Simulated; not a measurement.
System: ethanethiol, C2H6S, charge 0, multiplicity 1. SMILES: CCS
Geometry: optimised at B3LYP-D3(BJ)/def2-TZVP.

Wanted: enthalpy of formation at 298 K, in kcal/mol. Conventions: 6-31G* and kin with 6d, 5d where marked; UHF or UKS for open shells; dispersion terms only where a functional's name holds one; non-relativistic; spin-orbit terms left out. Ab initio and DFT rows: single points at B3LYP-D3(BJ) geometries, with unscaled harmonic terms from B3LYP/6-31G* at its own minima, enthalpies of formation by atomisation with measured atoms.

| species | coefficient | E at B3LYP/6-31G*, Eh | E at B3LYP/def2-TZVPD, Eh | H(298 K) - E, kcal/mol |
|---|---|---|---|---|
| CCS | +1 | -478.01270 | -478.08104 | 50.83 |
| C atom | -2 | -37.84628 | -37.85953 | - |
| H atom | -6 | -0.50027 | -0.50215 | - |
| S atom | -1 | -398.10499 | -398.13302 | - |

The atoms take no thermal term, since their enthalpies of formation at 0 K are used: the result is the sum of coefficient times E, plus the molecule's thermal term, plus number times (enthalpy of formation minus H(298) - H(0)) over the atoms. Measured values of the atoms (G2/97 table in ASE), kcal/mol:

```
atom  number  enthalpy of formation of the gas at 0 K  H(298) - H(0) of the element's standard state
----  ------  ---------------------------------------  ---------------------------------------------
C          2                                   169.98                                           0.25
H          6                                    51.63                                           1.01
S          1                                    65.66                                           1.05
```

Measured values: G2/97 table in ASE (Curtiss et al.); they hold spin-orbit and core effects, anharmonicity and other conformers.  Value to compare with, the measured value: -11.1 kcal/mol. 1 Eh = 627.5095 kcal/mol.

Question: Compute it at each level from the table, and compare with the measured value.

Answer: 
- B3LYP/6-31G*: the sum of coefficient times E is -1.21353 Eh, or -761.50 kcal/mol; the thermal terms add 50.83; the atoms' measured terms add 707.79. Result: -2.9 kcal/mol. Its error against the measured value is 8.2 kcal/mol.
- B3LYP/def2-TZVPD: the sum of coefficient times E is -1.21606 Eh, or -763.09 kcal/mol; the thermal terms add 50.83; the atoms' measured terms add 707.79. Result: -4.5 kcal/mol. Its error against the measured value is 6.6 kcal/mol.
